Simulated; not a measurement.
# AlSi (quartet): correlated methods under varied settings at distance Si1–Al2 = 1.959 Å, part 2 of 2

Gaussian basis; the settings change from run to run.

### 6 NEVPT2(3,4)/cc-pVDZ

File in.yaml:

```yaml
crystal:
  periodic: [false, false, false]
  atoms:
    - {symbol: Si, position_ang: [0.000000, 0.000000, 0.000000]}
    - {symbol: Al, position_ang: [0.000000, 0.000000, 1.959000]}
basis:
  gaussian: {orbitals: cc-pVDZ}
magnetization: {spin_polarized: false, initial_magnetization: 3}
correlation: {method: sc_nevpt2, electrons: outside_noble_gas, active_space: {window: {electrons: 3, orbitals: 4}, states: [{multiplicity: 4, weights: [1, 0.5, 1, 1]}], root: 1}}
```

Run with:

```console
$ dft run in.yaml --threads 1 --pin off --events-out ev --progress --plain --max-ram 2393MiB
```

The log of the run:

```text
Functional definition: HF
  name "HF"
  cite "Fock, Z. Phys. 61, 126 (1930) doi:10.1007/BF01340294"
  parent pbe
  exchange = exact_x
  correlation = 0
661 factors; integrals over basis functions are off by at most 1.5e-7 eV
mean field evaluation 1: about -14441.0510 eV, gradient 4.4e0 eV
mean field evaluation 2: about -14441.2018 eV, gradient 4.9e0 eV
mean field evaluation 4: about -14441.4788 eV, gradient 6.5e-1 eV
mean field evaluation 8: about -14441.4922 eV, gradient 2.0e-1 eV
mean field evaluation 16: about -14441.4996 eV, gradient 4.5e-6 eV
mean field evaluation 32: about -14440.5299 eV, gradient 4.2e0 eV
mean field -14441.49964591 eV, -530.7153231873 hartree, gradient 4.5e-6 eV, S^2 3.750000; 6 other end points of the search recorded, 0 dependent functions left out
reference -14441.49964591 eV, -530.7153231873 hartree; 15, 12 occupied and 21, 24 virtual orbitals, 661 factors
state -14441.36415038 eV, -530.7103438182 hartree
state -14437.95480472 eV, -530.5850526763 hartree
state -14437.65469820 eV, -530.5740239650 hartree
state -14436.97033766 eV, -530.5488741792 hartree
state -14441.36415038 eV, -530.7103438182 hartree; corrected -14444.42585399 eV, -530.8228593506 hartree
state -14437.95480472 eV, -530.5850526763 hartree; corrected -14441.41587180 eV, -530.7122445454 hartree
state -14437.65469820 eV, -530.5740239650 hartree; corrected -14440.31959982 eV, -530.6719572931 hartree
state -14436.97033766 eV, -530.5488741792 hartree; corrected -14440.19154641 eV, -530.6672514171 hartree
Total energy: -14441.41587180 eV, -530.7122445454 hartree
```

Run time: 1.3 s. Hardware: 1 thread of Arm Neoverse V1, shared host.


### 7 CASSCF(5,4)/cc-pVDZ

File in.yaml:

```yaml
crystal:
  periodic: [false, false, false]
  atoms:
    - {symbol: Si, position_ang: [0.000000, 0.000000, 0.000000]}
    - {symbol: Al, position_ang: [0.000000, 0.000000, 1.959000]}
basis:
  gaussian: {orbitals: cc-pVDZ}
magnetization: {spin_polarized: false, initial_magnetization: 3}
correlation: {active_space: {window: {electrons: 5, orbitals: 4}, states: [{multiplicity: 4, weights: [1, 0.5, 1, 1]}], root: 2}}
scf: {lower_state_search: full}
```

Same command.

The log of the run:

```text
Functional definition: HF
  name "HF"
  cite "Fock, Z. Phys. 61, 126 (1930) doi:10.1007/BF01340294"
  parent pbe
  exchange = exact_x
  correlation = 0
661 factors; integrals over basis functions are off by at most 1.5e-7 eV
mean field evaluation 1: about -14441.0510 eV, gradient 4.4e0 eV
mean field evaluation 2: about -14441.2018 eV, gradient 4.9e0 eV
mean field evaluation 4: about -14441.4788 eV, gradient 6.5e-1 eV
mean field evaluation 8: about -14441.4922 eV, gradient 2.0e-1 eV
mean field evaluation 16: about -14441.4996 eV, gradient 4.5e-6 eV
mean field evaluation 32: about -14440.5299 eV, gradient 4.2e0 eV
mean field evaluation 64: about -14441.4537 eV, gradient 1.2e0 eV
mean field evaluation 96: about -14419.3568 eV, gradient 3.9e1 eV
mean field evaluation 128: about -14441.4996 eV, gradient 2.7e-6 eV
mean field -14441.49964591 eV, -530.7153231873 hartree, gradient 4.5e-6 eV, S^2 3.750000; 11 other end points of the search recorded, 0 dependent functions left out
reference -14441.49964591 eV, -530.7153231873 hartree; 15, 12 occupied and 21, 24 virtual orbitals, 661 factors
state -14441.37983588 eV, -530.7109202496 hartree
state -14439.77886940 eV, -530.6520858169 hartree
state -14439.77886940 eV, -530.6520858169 hartree
state -14438.13315035 eV, -530.5916067571 hartree
an earlier search ended where averaged states of different weights were degenerate, so these states were given the mean of their weights and the orbitals were optimised with it
Total energy: -14439.77886940 eV, -530.6520858169 hartree
```

Run time: 1.7 s. Hardware: 1 thread of Arm Neoverse V1, shared host.

From the report: 4 determinants; active occupations (of the averaged states) 1.29, 1.29, 1.21, 1.21.

### 8 BCCD on UHF/def2-SVP

File in.yaml:

```yaml
crystal:
  periodic: [false, false, false]
  atoms:
    - {symbol: Si, position_ang: [0.000000, 0.000000, 0.000000]}
    - {symbol: Al, position_ang: [0.000000, 0.000000, 1.959000]}
basis:
  gaussian: {orbitals: def2-SVP}
magnetization: {spin_polarized: true, initial_magnetization: 3}
correlation: {method: bccd, electrons: all}
output: {forces: true}
```

The command is unchanged.

The log of the run:

```text
Functional definition: HF
  name "HF"
  cite "Fock, Z. Phys. 61, 126 (1930) doi:10.1007/BF01340294"
  parent pbe
  exchange = exact_x
  correlation = 0
324 factors; integrals over basis functions are off by at most 9.2e-4 eV
mean field evaluation 1: about -14436.4320 eV, gradient 4.4e0 eV
mean field evaluation 2: about -14436.4526 eV, gradient 4.5e0 eV
mean field evaluation 4: about -14436.7383 eV, gradient 6.8e-1 eV
mean field evaluation 8: about -14436.7592 eV, gradient 7.9e-2 eV
mean field evaluation 16: about -14436.6731 eV, gradient 1.5e0 eV
mean field evaluation 32: about -14436.0156 eV, gradient 3.5e0 eV
mean field evaluation 64: about -14435.3389 eV, gradient 2.2e-2 eV
mean field evaluation 96: about -14433.6649 eV, gradient 1.1e-1 eV
mean field evaluation 128: about -14435.3339 eV, gradient 3.7e-1 eV
mean field evaluation 160: about -14435.3390 eV, gradient 7.9e-4 eV
mean field evaluation 192: about -14433.6646 eV, gradient 4.0e-4 eV
mean field -14436.75931349 eV, -530.5411191840 hartree, gradient 2.8e-6 eV, S^2 3.761571; 10 other end points of the search recorded, 0 dependent functions left out
determinant -14436.75931349 eV, -530.5411191840 hartree, with singles and doubles -14440.69555415 eV, -530.6857733599 hartree
determinant -14435.33896672 eV, -530.4889224028 hartree, with singles and doubles -14438.89882937 eV, -530.6197449422 hartree
determinant -14433.69641702 eV, -530.4285598146 hartree, with singles and doubles -14437.89427755 eV, -530.5828283436 hartree
determinant -14433.66464268 eV, -530.4273921292 hartree, with singles and doubles -14437.85070713 eV, -530.5812271604 hartree
determinant -14433.27328533 eV, -530.4130100117 hartree, with singles and doubles -14436.23364088 eV, -530.5218010717 hartree
reference -14436.75931349 eV, -530.5411191840 hartree; 15, 12 occupied and 21, 24 virtual orbitals, 324 factors
second order -3.22504763 eV of doubles, -0.00000000 eV of singles
cycle   1  -3.93335950 eV  change    2.9e-3 eV  update   1.2e-2
cycle   2  -3.93243985 eV  change    9.2e-4 eV  update   4.2e-3
cycle   3  -3.93179481 eV  change    6.5e-4 eV  update   2.7e-3
cycle   4  -3.93205620 eV  change   -2.6e-4 eV  update   1.8e-3
cycle   5  -3.93298558 eV  change   -9.3e-4 eV  update   8.0e-4
cycle   6  -3.93305046 eV  change   -6.5e-5 eV  update   1.9e-4
cycle   7  -3.93308973 eV  change   -3.9e-5 eV  update   5.9e-5
cycle   8  -3.93308456 eV  change    5.2e-6 eV  update   1.6e-5
cycle   9  -3.93307991 eV  change    4.6e-6 eV  update   5.5e-6
cycle  10  -3.93307982 eV  change    9.3e-8 eV  update   2.2e-6
cycle  11  -3.93307977 eV  change    4.7e-8 eV  update   6.8e-7
cycle  12  -3.93307968 eV  change    8.5e-8 eV  update   2.1e-7
the calculation of the forces begins
Total energy: -14440.69239318 eV, -530.6856571965 hartree
Atom 0 at     0.000000     0.000000     0.000000 Å, force     0.000000     0.000000    -8.942363 eV/Å
Atom 1 at     0.000000     0.000000     1.959000 Å, force     0.000000    -0.000000     8.942363 eV/Å
Dipole moment:    -0.000000    -0.000000     0.106341 e Å
```

Wall time 8.5 s (1 thread of Arm Neoverse V1, shared host).

From the report: ⟨S²⟩ of the determinant 3.762 (pure quartet: 3.75); correlation -3.9331 eV; largest double amplitude 0.09.

### 9 MP2 on UHF/def2-SVPD

File in.yaml:

```yaml
crystal:
  periodic: [false, false, false]
  atoms:
    - {symbol: Si, position_ang: [0.000000, 0.000000, 0.000000]}
    - {symbol: Al, position_ang: [0.000000, 0.000000, 1.959000]}
basis:
  gaussian: {orbitals: def2-SVPD, point_charges: [{charge: 0.50, position_ang: [3.615, -0.133, 0.482]}]}
magnetization: {spin_polarized: true, initial_magnetization: 3}
hamiltonian: {pseudopotentials: {relativity: scalar}}
correlation: {method: mp2, electrons: all}
```

The command is unchanged.

The log of the run:

```text
Functional definition: HF
  name "HF"
  cite "Fock, Z. Phys. 61, 126 (1930) doi:10.1007/BF01340294"
  parent pbe
  exchange = exact_x
  correlation = 0
442 factors; integrals over basis functions are off by at most 8.6e-4 eV
mean field evaluation 1: about -14462.2068 eV, gradient 4.8e0 eV
mean field evaluation 2: about -14462.2234 eV, gradient 4.8e0 eV
mean field evaluation 4: about -14462.5550 eV, gradient 7.7e-1 eV
mean field evaluation 8: about -14462.5841 eV, gradient 1.9e-1 eV
mean field evaluation 16: about -14462.5917 eV, gradient 2.6e-6 eV
mean field evaluation 32: about -14462.5700 eV, gradient 7.3e-1 eV
mean field -14462.59170407 eV, -531.4904420276 hartree, gradient 2.6e-6 eV, S^2 3.761788; 6 other end points of the search recorded, 0 dependent functions left out
reference -14462.59170407 eV, -531.4904420276 hartree; 15, 12 occupied and 33, 36 virtual orbitals, 442 factors
second order -3.37820323 eV of doubles, -0.00000000 eV of singles
Total energy: -14465.96990730 eV, -531.6145887066 hartree
Relativity: scalar
```

It took 0.6 s on 1 thread of Arm Neoverse V1, shared host.

From the report: ⟨S²⟩ of the determinant 3.762 (pure quartet: 3.75).

### 10 MP2 on ROHF/def2-SVP

File in.yaml:

```yaml
crystal:
  periodic: [false, false, false]
  atoms:
    - {symbol: Si, position_ang: [0.000000, 0.000000, 0.000000]}
    - {symbol: Al, position_ang: [0.000000, 0.000000, 1.959000]}
basis:
  gaussian: {orbitals: def2-SVP}
magnetization: {spin_polarized: false, initial_magnetization: 3}
correlation: {method: mp2, electrons: all}
accuracy: high
scf: {lower_state_search: off}
output: {forces: true}
```

Launched as before.

The log of the run:

```text
Functional definition: HF
  name "HF"
  cite "Fock, Z. Phys. 61, 126 (1930) doi:10.1007/BF01340294"
  parent pbe
  exchange = exact_x
  correlation = 0
these checks for a lower state are left out or cut short: starts, cluster_reference, orbital_swaps, neighbouring_geometries, increment
568 factors; integrals over basis functions are off by at most 3.6e-9 eV
mean field evaluation 1: about -14436.2614 eV, gradient 4.4e0 eV
mean field evaluation 2: about -14436.4302 eV, gradient 5.0e0 eV
mean field evaluation 4: about -14436.6780 eV, gradient 6.2e-1 eV
mean field evaluation 8: about -14436.6894 eV, gradient 1.7e-1 eV
mean field evaluation 16: about -14436.6932 eV, gradient 3.0e-6 eV
mean field -14436.69315705 eV, -530.5386879796 hartree, gradient 2.5e-8 eV, S^2 3.750000; 0 other end points of the search recorded, 0 dependent functions left out
reference -14436.69315705 eV, -530.5386879796 hartree; 15, 12 occupied and 21, 24 virtual orbitals, 568 factors
second order -3.28425612 eV of doubles, -0.03852280 eV of singles
the calculation of the forces begins
Total energy: -14440.01593598 eV, -530.6607978529 hartree
Atom 0 at     0.000000     0.000000     0.000000 Å, force     0.000000    -0.000000    -9.101814 eV/Å
Atom 1 at     0.000000     0.000000     1.959000 Å, force    -0.000000     0.000000     9.101814 eV/Å
Dipole moment:     0.000000     0.000000     0.020501 e Å
Checks for a lower state left out: starts, cluster_reference, orbital_swaps, neighbouring_geometries, increment
```

Run time: 0.72 s. Hardware: 1 thread of Arm Neoverse V1, shared host.

### 11 The runs in one table

| level | correlated | functions | energy (eV) | time |
| --- | --- | --- | --- | --- |
| HF/6-31++G** |  | 46 | -14440.6960 | 0.63 s |
| MP2 on UHF/def2-mTZVP | valence | 44 | -14444.0268 | 1.3 s |
| CCSDT(Q) on UHF/6-31G | valence | 26 | -14441.8457 | 2 s |
| BCCD(T) on UHF/def2-SVPD | outside noble gas | 48 | -14440.6854 | 3.3 s |
| NEVPT2(3,4)/cc-pVDZ (excited root 1 of an average) | outside noble gas | 36 | -14441.4159 | 1.3 s |
| CASSCF(5,4)/cc-pVDZ (excited root 2 of an average) |  | 36 | -14439.7789 | 1.7 s |
| BCCD on UHF/def2-SVP | all | 36 | -14440.6924 | 8.5 s |
| MP2 on UHF/def2-SVPD (beside a point charge, relativity set) | all | 48 | -14465.9699 | 0.6 s |
| MP2 on ROHF/def2-SVP | all | 36 | -14440.0159 | 0.72 s |

### 12 Summary of results

What follows sums up all 2 parts.

| quantity | value |
| --- | --- |
| runs | 9 |
| quickest | MP2 on UHF/def2-SVPD (beside a point charge, relativity set), 0.6 s |
| slowest | BCCD on UHF/def2-SVP, 8.5 s |

**Reading.** Total energies in different bases, with other cores or another treatment of relativity can't be set against each other. BCCD on UHF/def2-SVP took 14 times as long as MP2 on UHF/def2-SVPD (beside a point charge, relativity set); the jobs differ in more than the method.
